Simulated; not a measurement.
# CH5 (doublet): one geometry, many settings at distance H1–H2 along a hydrogen transfer = 0.823 Å

What do other methods and options give for CH5 (doublet) at this geometry, and how long do they take?

Method: the settings change from run to run; program: unnamed code, Gaussian basis.

10 further runs of the same task are left out: 1 for a mislabelled method, 7 that didn't finish, 2 set aside as unsound or not needed.

**1. The system**

The geometry derives from fragments relaxed apart (PBE0/def2-TZVP) and kept rigid, so it is no stationary point. A hydrogen atom is moved between rigid fragments.

6 atoms, charge 0, spin multiplicity 2.

Atoms are counted from 1 here; the program's logs count them from 0.

Bond lengths: H1–H2 0.823 Å, C3–H4 1.080 Å, C3–H5 1.080 Å, C3–H6 1.080 Å. Angles: H4–C3–H5 120.0°, H4–C3–H6 120.0°, H5–C3–H6 120.0°.

Geometry (Å):

```xyz
6

H    -2.1455    0.0000    0.0000
H    -1.3225    0.0000    0.0000
C     0.2325    0.0000    0.0000
H     0.2325   -1.0800    0.0000
H     0.2325    0.5400    0.9353
H     0.2325    0.5400   -0.9353
```

**2. MRCISD+Q(relaxed)(7,4)/6-31G**

The input, in.yaml:

```yaml
crystal:
  periodic: [false, false, false]
  atoms:
    - {symbol: H, position_ang: [-2.145499, 0.000000, 0.000000]}
    - {symbol: H, position_ang: [-1.322499, 0.000000, 0.000000]}
    - {symbol: C, position_ang: [0.232501, 0.000000, 0.000000]}
    - {symbol: H, position_ang: [0.232501, -1.080023, 0.000000]}
    - {symbol: H, position_ang: [0.232501, 0.540011, 0.935327]}
    - {symbol: H, position_ang: [0.232501, 0.540012, -0.935327]}
basis:
  gaussian: {orbitals: 6-31G}
magnetization: {spin_polarized: false, initial_magnetization: 1}
correlation: {method: fic_mrcisd_q_relaxed, electrons: valence, active_space: {window: {electrons: 7, orbitals: 4}}}
accuracy: high
```

Run with:

```
$ dft run in.yaml --threads 1 --pin off --events-out ev --progress --plain --max-ram 2393MiB
```

The program printed:

```text
Functional definition: HF
  name "HF"
  cite "Fock, Z. Phys. 61, 126 (1930) doi:10.1007/BF01340294"
  parent pbe
  exchange = exact_x
  correlation = 0
464 factors; integrals over basis functions are off by at most 4.2e-9 eV
mean field evaluation 1: about -1105.0506 eV, gradient 1.3e1 eV
mean field evaluation 2: about -1105.0467 eV, gradient 1.3e1 eV
mean field evaluation 4: about -1105.7306 eV, gradient 1.7e0 eV
mean field evaluation 8: about -1105.7538 eV, gradient 7.0e-3 eV
mean field -1105.75384905 eV, -40.6357044457 hartree, gradient 1.8e-8 eV, S^2 0.750000; 0 other end points of the search recorded, 0 dependent functions left out
reference -1105.75384905 eV, -40.6357044457 hartree; 6, 5 occupied and 13, 14 virtual orbitals, 464 factors
state -1105.75384905 eV, -40.6357044457 hartree
contracted CI cycle   1: correlation 0.00000000 eV, 0.0000000000 hartree, residual 1.44e1 eV
contracted CI cycle   2: correlation -3.13302281 eV, -0.1151364645 hartree, residual 2.96e0 eV
contracted CI cycle   3: correlation -3.29222541 eV, -0.1209870523 hartree, residual 1.12e0 eV
contracted CI cycle   4: correlation -3.31774612 eV, -0.1219249212 hartree, residual 3.00e-1 eV
contracted CI cycle   5: correlation -3.31953215 eV, -0.1219905565 hartree, residual 6.32e-2 eV
contracted CI cycle   6: correlation -3.31960788 eV, -0.1219933396 hartree, residual 1.53e-2 eV
contracted CI cycle   7: correlation -3.31961214 eV, -0.1219934960 hartree, residual 4.20e-3 eV
contracted CI cycle   8: correlation -3.31961248 eV, -0.1219935084 hartree, residual 1.17e-3 eV
contracted CI cycle   9: correlation -3.31961250 eV, -0.1219935093 hartree, residual 3.14e-4 eV
contracted CI cycle  10: correlation -3.31961250 eV, -0.1219935094 hartree, residual 1.17e-4 eV
contracted CI cycle  11: correlation -3.31961250 eV, -0.1219935094 hartree, residual 3.17e-5 eV
contracted CI cycle  12: correlation -3.31961250 eV, -0.1219935094 hartree, residual 8.28e-6 eV
contracted CI cycle  13: correlation -3.31961250 eV, -0.1219935094 hartree, residual 2.26e-6 eV
contracted CI cycle  14: correlation -3.31961250 eV, -0.1219935094 hartree, residual 6.52e-7 eV
state -1105.75384905 eV, -40.6357044457 hartree; corrected -1109.28625209 eV, -40.7655178630 hartree
WARN: 3 active orbitals are nearly empty or full. The corrections depend on them more than the energy does, and are more stable in an active space without them
Total energy: -1109.28625209 eV, -40.7655178630 hartree
```

Run time: 0.64 s. Hardware: 1 thread of Arm Neoverse V2, shared host.

From the report: 3 determinants; active occupations 2.00, 2.00, 2.00, 1.00. The report marks this result as in doubt.

**3. MRCISD+Q(relaxed)(3,4)/6-31G***

Changes to in.yaml since step 2:

```diff
@@ -10,5 +10,5 @@
 basis:
-  gaussian: {orbitals: 6-31G}
+  gaussian: {orbitals: "6-31G*"}
 magnetization: {spin_polarized: false, initial_magnetization: 1}
-correlation: {method: fic_mrcisd_q_relaxed, electrons: valence, active_space: {window: {electrons: 7, orbitals: 4}}}
+correlation: {method: fic_mrcisd_q_relaxed, electrons: outside_noble_gas, active_space: {window: {electrons: 3, orbitals: 4}, states: [{multiplicity: 2, weights: [1, 1]}]}}
 accuracy: high
```

Launched as before.

The program printed:

```text
Functional definition: HF
  name "HF"
  cite "Fock, Z. Phys. 61, 126 (1930) doi:10.1007/BF01340294"
  parent pbe
  exchange = exact_x
  correlation = 0
554 factors; integrals over basis functions are off by at most 3.0e-9 eV
mean field evaluation 1: about -1105.3132 eV, gradient 1.4e1 eV
mean field evaluation 2: about -1105.3122 eV, gradient 1.4e1 eV
mean field evaluation 4: about -1106.0435 eV, gradient 1.8e0 eV
mean field evaluation 8: about -1106.0675 eV, gradient 1.3e-4 eV
mean field -1106.06745368 eV, -40.6472292032 hartree, gradient 2.8e-8 eV, S^2 0.750000; 0 other end points of the search recorded, 0 dependent functions left out
reference -1106.06745368 eV, -40.6472292032 hartree; 6, 5 occupied and 19, 20 virtual orbitals, 554 factors
state -1106.68411423 eV, -40.6698910605 hartree
state -1099.25101645 eV, -40.3967297553 hartree
contracted CI cycle   1: correlation -0.00000000 eV, -0.0000000000 hartree, residual 1.75e1 eV
contracted CI cycle   2: correlation -3.68623062 eV, -0.1354664768 hartree, residual 2.71e0 eV
contracted CI cycle   3: correlation -3.79223424 eV, -0.1393620378 hartree, residual 8.43e-1 eV
contracted CI cycle   4: correlation -3.80387345 eV, -0.1397897709 hartree, residual 2.78e-1 eV
contracted CI cycle   5: correlation -3.80519881 eV, -0.1398384771 hartree, residual 7.00e-2 eV
contracted CI cycle   6: correlation -3.80529446 eV, -0.1398419921 hartree, residual 2.52e-2 eV
contracted CI cycle   7: correlation -3.80530819 eV, -0.1398424967 hartree, residual 1.07e-2 eV
contracted CI cycle   8: correlation -3.80531069 eV, -0.1398425884 hartree, residual 4.43e-3 eV
contracted CI cycle   9: correlation -3.80531103 eV, -0.1398426011 hartree, residual 1.38e-3 eV
contracted CI cycle  10: correlation -3.80531107 eV, -0.1398426024 hartree, residual 4.40e-4 eV
contracted CI cycle  11: correlation -3.80531107 eV, -0.1398426025 hartree, residual 1.37e-4 eV
contracted CI cycle  12: correlation -3.80531107 eV, -0.1398426026 hartree, residual 3.88e-5 eV
contracted CI cycle  13: correlation -3.80531107 eV, -0.1398426026 hartree, residual 1.05e-5 eV
contracted CI cycle  14: correlation -3.80531107 eV, -0.1398426026 hartree, residual 2.60e-6 eV
contracted CI cycle  15: correlation -3.80531107 eV, -0.1398426026 hartree, residual 7.04e-7 eV
state -1106.68411423 eV, -40.6698910605 hartree; corrected -1110.70461663 eV, -40.8176417984 hartree
contracted CI cycle   1: correlation 0.00000000 eV, 0.0000000000 hartree, residual 1.78e1 eV
contracted CI cycle   2: correlation -3.80437621 eV, -0.1398082469 hartree, residual 3.04e0 eV
contracted CI cycle   3: correlation -3.96634042 eV, -0.1457603221 hartree, residual 1.66e0 eV
contracted CI cycle   4: correlation -3.98186729 eV, -0.1463309237 hartree, residual 9.26e-1 eV
contracted CI cycle   5: correlation -3.97349596 eV, -0.1460232830 hartree, residual 6.12e-1 eV
contracted CI cycle   6: correlation -3.98003544 eV, -0.1462636046 hartree, residual 3.69e-1 eV
contracted CI cycle   7: correlation -3.98376959 eV, -0.1464008322 hartree, residual 2.03e-1 eV
contracted CI cycle   8: correlation -3.98541147 eV, -0.1464611700 hartree, residual 1.80e-1 eV
contracted CI cycle   9: correlation -3.98591387 eV, -0.1464796328 hartree, residual 9.89e-2 eV
contracted CI cycle  10: correlation -3.98590436 eV, -0.1464792834 hartree, residual 9.07e-2 eV
contracted CI cycle  11: correlation -3.98606840 eV, -0.1464853117 hartree, residual 6.49e-2 eV
contracted CI cycle  12: correlation -3.98614090 eV, -0.1464879760 hartree, residual 2.80e-2 eV
contracted CI cycle  13: correlation -3.98615698 eV, -0.1464885670 hartree, residual 1.08e-2 eV
contracted CI cycle  14: correlation -3.98615900 eV, -0.1464886412 hartree, residual 4.48e-3 eV
contracted CI cycle  15: correlation -3.98615886 eV, -0.1464886362 hartree, residual 4.04e-3 eV
contracted CI cycle  16: correlation -3.98615908 eV, -0.1464886443 hartree, residual 2.47e-3 eV
contracted CI cycle  17: correlation -3.98615917 eV, -0.1464886475 hartree, residual 7.27e-4 eV
contracted CI cycle  18: correlation -3.98615918 eV, -0.1464886479 hartree, residual 3.37e-4 eV
contracted CI cycle  19: correlation -3.98615918 eV, -0.1464886480 hartree, residual 1.77e-4 eV
contracted CI cycle  20: correlation -3.98615918 eV, -0.1464886479 hartree, residual 1.96e-4 eV
contracted CI cycle  21: correlation -3.98615918 eV, -0.1464886479 hartree, residual 9.55e-5 eV
contracted CI cycle  22: correlation -3.98615918 eV, -0.1464886480 hartree, residual 2.91e-5 eV
contracted CI cycle  23: correlation -3.98615918 eV, -0.1464886480 hartree, residual 1.56e-5 eV
contracted CI cycle  24: correlation -3.98615918 eV, -0.1464886480 hartree, residual 1.49e-5 eV
contracted CI cycle  25: correlation -3.98615918 eV, -0.1464886480 hartree, residual 1.02e-5 eV
contracted CI cycle  26: correlation -3.98615918 eV, -0.1464886480 hartree, residual 1.54e-5 eV
contracted CI cycle  27: correlation -3.98615918 eV, -0.1464886480 hartree, residual 5.34e-6 eV
contracted CI cycle  28: correlation -3.98615918 eV, -0.1464886480 hartree, residual 2.17e-6 eV
contracted CI cycle  29: correlation -3.98615918 eV, -0.1464886480 hartree, residual 9.56e-7 eV
contracted CI cycle  30: correlation -3.98615918 eV, -0.1464886480 hartree, residual 6.88e-7 eV
contracted CI cycle  31: correlation -3.98615918 eV, -0.1464886480 hartree, residual 6.31e-7 eV
state -1099.25101645 eV, -40.3967297553 hartree; corrected -1103.51261255 eV, -40.5533405236 hartree
state -1106.46297632 eV, -40.6617643922 hartree
state -1099.05561480 eV, -40.3895488771 hartree
contracted CI cycle   1: correlation 0.00000000 eV, 0.0000000000 hartree, residual 1.76e1 eV
contracted CI cycle   2: correlation -3.76779933 eV, -0.1384640713 hartree, residual 3.58e0 eV
contracted CI cycle   3: correlation -3.95461437 eV, -0.1453293977 hartree, residual 1.11e0 eV
contracted CI cycle   4: correlation -3.97376113 eV, -0.1460330282 hartree, residual 3.76e-1 eV
contracted CI cycle   5: correlation -3.97613917 eV, -0.1461204194 hartree, residual 1.17e-1 eV
contracted CI cycle   6: correlation -3.97642739 eV, -0.1461310113 hartree, residual 4.94e-2 eV
contracted CI cycle   7: correlation -3.97647242 eV, -0.1461326662 hartree, residual 1.68e-2 eV
contracted CI cycle   8: correlation -3.97647709 eV, -0.1461328378 hartree, residual 5.60e-3 eV
contracted CI cycle   9: correlation -3.97647760 eV, -0.1461328563 hartree, residual 1.95e-3 eV
contracted CI cycle  10: correlation -3.97647766 eV, -0.1461328587 hartree, residual 6.83e-4 eV
contracted CI cycle  11: correlation -3.97647767 eV, -0.1461328590 hartree, residual 2.15e-4 eV
contracted CI cycle  12: correlation -3.97647767 eV, -0.1461328590 hartree, residual 7.68e-5 eV
contracted CI cycle  13: correlation -3.97647767 eV, -0.1461328590 hartree, residual 2.90e-5 eV
contracted CI cycle  14: correlation -3.97647767 eV, -0.1461328590 hartree, residual 9.31e-6 eV
contracted CI cycle  15: correlation -3.97647767 eV, -0.1461328590 hartree, residual 3.24e-6 eV
state -1106.46297632 eV, -40.6617643922 hartree; corrected -1110.69794651 eV, -40.8173966761 hartree
contracted CI cycle   1: correlation 0.00000000 eV, 0.0000000000 hartree, residual 1.72e1 eV
contracted CI cycle   2: correlation -3.86768327 eV, -0.1421347385 hartree, residual 3.52e0 eV
contracted CI cycle   3: correlation -4.06461264 eV, -0.1493717593 hartree, residual 1.22e0 eV
contracted CI cycle   4: correlation -4.09204580 eV, -0.1503799095 hartree, residual 5.27e-1 eV
contracted CI cycle   5: correlation -4.09896145 eV, -0.1506340548 hartree, residual 3.04e-1 eV
contracted CI cycle   6: correlation -4.09074307 eV, -0.1503320349 hartree, residual 4.80e0 eV
contracted CI cycle   7: correlation -4.09745449 eV, -0.1505786751 hartree, residual 7.80e-1 eV
contracted CI cycle   8: correlation -4.10238799 eV, -0.1507599780 hartree, residual 2.68e-1 eV
contracted CI cycle   9: correlation -4.10282465 eV, -0.1507760248 hartree, residual 9.74e-2 eV
contracted CI cycle  10: correlation -4.10282432 eV, -0.1507760126 hartree, residual 1.11e-1 eV
contracted CI cycle  11: correlation -4.10282432 eV, -0.1507760128 hartree, residual 1.09e-1 eV
contracted CI cycle  12: correlation -4.10310722 eV, -0.1507864091 hartree, residual 1.07e-1 eV
contracted CI cycle  13: correlation -4.10316459 eV, -0.1507885176 hartree, residual 4.48e-2 eV
contracted CI cycle  14: correlation -4.10313054 eV, -0.1507872662 hartree, residual 6.28e-2 eV
contracted CI cycle  15: correlation -4.10314848 eV, -0.1507879256 hartree, residual 2.13e-2 eV
contracted CI cycle  16: correlation -4.10316091 eV, -0.1507883822 hartree, residual 2.69e-2 eV
contracted CI cycle  17: correlation -4.10316751 eV, -0.1507886248 hartree, residual 1.52e-2 eV
contracted CI cycle  18: correlation -4.10316174 eV, -0.1507884129 hartree, residual 2.86e-2 eV
contracted CI cycle  19: correlation -4.10316430 eV, -0.1507885068 hartree, residual 4.37e-3 eV
contracted CI cycle  20: correlation -4.10316522 eV, -0.1507885406 hartree, residual 1.11e-2 eV
contracted CI cycle  21: correlation -4.10316791 eV, -0.1507886396 hartree, residual 2.07e-2 eV
contracted CI cycle  22: correlation -4.10316530 eV, -0.1507885436 hartree, residual 7.82e-3 eV
contracted CI cycle  23: correlation -4.10316562 eV, -0.1507885553 hartree, residual 1.79e-3 eV
contracted CI cycle  24: correlation -4.10316568 eV, -0.1507885577 hartree, residual 3.00e-3 eV
contracted CI cycle  25: correlation -4.10316534 eV, -0.1507885448 hartree, residual 1.08e-2 eV
contracted CI cycle  26: correlation -4.10316572 eV, -0.1507885590 hartree, residual 2.40e-3 eV
contracted CI cycle  27: correlation -4.10316575 eV, -0.1507885601 hartree, residual 5.65e-4 eV
contracted CI cycle  28: correlation -4.10316575 eV, -0.1507885601 hartree, residual 4.60e-4 eV
contracted CI cycle  29: correlation -4.10316575 eV, -0.1507885601 hartree, residual 4.91e-4 eV
contracted CI cycle  30: correlation -4.10316575 eV, -0.1507885603 hartree, residual 5.50e-4 eV
contracted CI cycle  31: correlation -4.10316576 eV, -0.1507885604 hartree, residual 2.07e-4 eV
contracted CI cycle  32: correlation -4.10316576 eV, -0.1507885604 hartree, residual 1.17e-3 eV
contracted CI cycle  33: correlation -4.10316576 eV, -0.1507885603 hartree, residual 9.86e-5 eV
contracted CI cycle  34: correlation -4.10316576 eV, -0.1507885604 hartree, residual 1.43e-4 eV
contracted CI cycle  35: correlation -4.10316576 eV, -0.1507885604 hartree, residual 8.14e-5 eV
contracted CI cycle  36: correlation -4.10316576 eV, -0.1507885604 hartree, residual 5.01e-4 eV
contracted CI cycle  37: correlation -4.10316576 eV, -0.1507885604 hartree, residual 2.80e-5 eV
contracted CI cycle  38: correlation -4.10316576 eV, -0.1507885604 hartree, residual 4.17e-5 eV
contracted CI cycle  39: correlation -4.10316576 eV, -0.1507885604 hartree, residual 6.42e-5 eV
contracted CI cycle  40: correlation -4.10316576 eV, -0.1507885604 hartree, residual 2.47e-4 eV
contracted CI cycle  41: correlation -4.10316576 eV, -0.1507885604 hartree, residual 1.00e-5 eV
contracted CI cycle  42: correlation -4.10316576 eV, -0.1507885604 hartree, residual 1.02e-5 eV
contracted CI cycle  43: correlation -4.10316576 eV, -0.1507885604 hartree, residual 1.75e-4 eV
contracted CI cycle  44: correlation -4.10316576 eV, -0.1507885604 hartree, residual 2.99e-5 eV
contracted CI cycle  45: correlation -4.10316576 eV, -0.1507885604 hartree, residual 3.27e-6 eV
contracted CI cycle  46: correlation -4.10316576 eV, -0.1507885604 hartree, residual 1.88e-6 eV
contracted CI cycle  47: correlation -4.10316576 eV, -0.1507885604 hartree, residual 2.43e-6 eV
contracted CI cycle  48: correlation -4.10316576 eV, -0.1507885604 hartree, residual 3.08e-6 eV
contracted CI cycle  49: correlation -4.10316576 eV, -0.1507885604 hartree, residual 1.16e-6 eV
contracted CI cycle  50: correlation -4.10316576 eV, -0.1507885604 hartree, residual 7.88e-7 eV
contracted CI cycle  51: correlation -4.10316576 eV, -0.1507885604 hartree, residual 5.10e-7 eV
state -1099.05561480 eV, -40.3895488771 hartree; corrected -1103.49718154 eV, -40.5527734444 hartree
state -1106.68411423 eV, -40.6698910605 hartree; corrected -1110.70461663 eV, -40.8176417984 hartree
state -1099.25101645 eV, -40.3967297553 hartree; corrected -1103.51261255 eV, -40.5533405236 hartree
2 active orbitals were swapped for others, from the solution at -1102.75927568 eV, -40.5256559041 hartree to that at -1102.96756460 eV, -40.5333103807 hartree; typed "places" are swapped only where nearly empty or full, and so, without "given_window_search", are "orbital_numbers", "shells" and a window whose orbitals a file names under [Active]
Total energy: -1107.10861459 eV, -40.6854911610 hartree
```

It took 2.4 s on 1 thread of Arm Neoverse V2, shared host.

From the report: 24 determinants; active occupations (of the averaged states) 1.64, 1.12, 0.23, 0.00.

**4. CASSCF(3,4)/6-31G**

Changes to in.yaml since step 3:

```diff
@@ -10,5 +10,6 @@
 basis:
-  gaussian: {orbitals: "6-31G*"}
+  gaussian: {orbitals: 6-31G}
 magnetization: {spin_polarized: false, initial_magnetization: 1}
-correlation: {method: fic_mrcisd_q_relaxed, electrons: outside_noble_gas, active_space: {window: {electrons: 3, orbitals: 4}, states: [{multiplicity: 2, weights: [1, 1]}]}}
-accuracy: high
+hamiltonian: {pseudopotentials: {relativity: none}}
+correlation: {active_space: {window: {electrons: 3, orbitals: 4}}}
+scf: {lower_state_search: off}
```

The command is unchanged.

The program printed:

```text
Functional definition: HF
  name "HF"
  cite "Fock, Z. Phys. 61, 126 (1930) doi:10.1007/BF01340294"
  parent pbe
  exchange = exact_x
  correlation = 0
these checks for a lower state are left out or cut short: stability, starts, cluster_reference, orbital_swaps, neighbouring_geometries, increment
287 factors; integrals over basis functions are off by at most 8.6e-4 eV
mean field evaluation 1: about -1105.0506 eV, gradient 1.3e1 eV
mean field evaluation 2: about -1105.0467 eV, gradient 1.3e1 eV
mean field evaluation 4: about -1105.7306 eV, gradient 1.7e0 eV
mean field evaluation 8: about -1105.7539 eV, gradient 6.9e-3 eV
mean field -1105.75387005 eV, -40.6357052175 hartree, gradient 7.7e-6 eV, S^2 0.750000; 0 other end points of the search recorded, 0 dependent functions left out
reference -1105.75387005 eV, -40.6357052175 hartree; 6, 5 occupied and 13, 14 virtual orbitals, 287 factors
state -1106.49483842 eV, -40.6629353028 hartree
Total energy: -1106.49483842 eV, -40.6629353028 hartree
Checks for a lower state left out: stability, starts, cluster_reference, orbital_swaps, neighbouring_geometries, increment
```

Run time: 0.22 s. Hardware: 1 thread of Arm Neoverse V2, shared host.

From the report: 24 determinants; active occupations 1.97, 1.00, 0.03, 0.00.

**5. CCSDT(Q)/B on ROHF/6-31G**

Changes to in.yaml since step 4:

```diff
@@ -12,4 +12,2 @@
 magnetization: {spin_polarized: false, initial_magnetization: 1}
-hamiltonian: {pseudopotentials: {relativity: none}}
-correlation: {active_space: {window: {electrons: 3, orbitals: 4}}}
-scf: {lower_state_search: off}
+correlation: {method: ccsdt_q_b, electrons: outside_noble_gas, diis_vectors: 1}
```

Same command.

The program printed:

```text
Functional definition: HF
  name "HF"
  cite "Fock, Z. Phys. 61, 126 (1930) doi:10.1007/BF01340294"
  parent pbe
  exchange = exact_x
  correlation = 0
441 factors; integrals over basis functions are off by at most 6.5e-8 eV
mean field evaluation 1: about -1105.0506 eV, gradient 1.3e1 eV
mean field evaluation 2: about -1105.0467 eV, gradient 1.3e1 eV
mean field evaluation 4: about -1105.7306 eV, gradient 1.7e0 eV
mean field evaluation 8: about -1105.7538 eV, gradient 7.0e-3 eV
mean field evaluation 16: about -1105.7589 eV, gradient 1.2e-2 eV
mean field -1105.75384904 eV, -40.6357044455 hartree, gradient 7.2e-6 eV, S^2 0.750000; 1 other end points of the search recorded, 0 dependent functions left out
mean field evaluation 32: about -1105.9214 eV, gradient 4.7e-3 eV
1 core orbitals not correlated: weight in the atoms' cores, before any rotation towards them, 1.000 or more for the frozen orbitals, at most 0.000 for the correlated occupied ones
reference -1105.75384904 eV, -40.6357044455 hartree; 5, 4 occupied and 13, 14 virtual orbitals, 441 factors
second order -2.69139089 eV of doubles, -0.07031757 eV of singles
cycle   1  -3.23760314 eV  change   -4.7e-1 eV  update   5.6e-2
cycle   2  -3.51087891 eV  change   -2.7e-1 eV  update   2.5e-2
cycle   3  -3.53182637 eV  change   -2.1e-2 eV  update   1.0e-2
cycle   4  -3.54124124 eV  change   -9.4e-3 eV  update   5.0e-3
cycle   5  -3.54122384 eV  change    1.7e-5 eV  update   2.7e-3
cycle   6  -3.54186741 eV  change   -6.4e-4 eV  update   9.1e-4
cycle   7  -3.54123363 eV  change    6.3e-4 eV  update   4.7e-4
cycle   8  -3.54130998 eV  change   -7.6e-5 eV  update   2.3e-4
cycle   9  -3.54124468 eV  change    6.5e-5 eV  update   1.3e-4
cycle  10  -3.54133621 eV  change   -9.2e-5 eV  update   6.3e-5
cycle  11  -3.54134856 eV  change   -1.2e-5 eV  update   3.6e-5
cycle  12  -3.54137979 eV  change   -3.1e-5 eV  update   1.9e-5
cycle  13  -3.54138485 eV  change   -5.1e-6 eV  update   1.1e-5
cycle  14  -3.54139293 eV  change   -8.1e-6 eV  update   5.9e-6
cycle  15  -3.54139432 eV  change   -1.4e-6 eV  update   3.5e-6
cycle  16  -3.54139672 eV  change   -2.4e-6 eV  update   2.0e-6
cycle  17  -3.54139733 eV  change   -6.2e-7 eV  update   1.2e-6
cycle  18  -3.54139812 eV  change   -7.9e-7 eV  update   6.6e-7
cycle  19  -3.54139834 eV  change   -2.2e-7 eV  update   3.9e-7
perturbative correction -0.00252547 eV, -0.0000928093 hartree
Total energy: -1109.29777285 eV, -40.7659412434 hartree
```

Run time: 3.2 s. Hardware: 1 thread of Arm Neoverse V2, shared host.

From the report: correlation -3.5439 eV; T1 0.023; largest double amplitude 0.07.

[end of part 1 of 2]
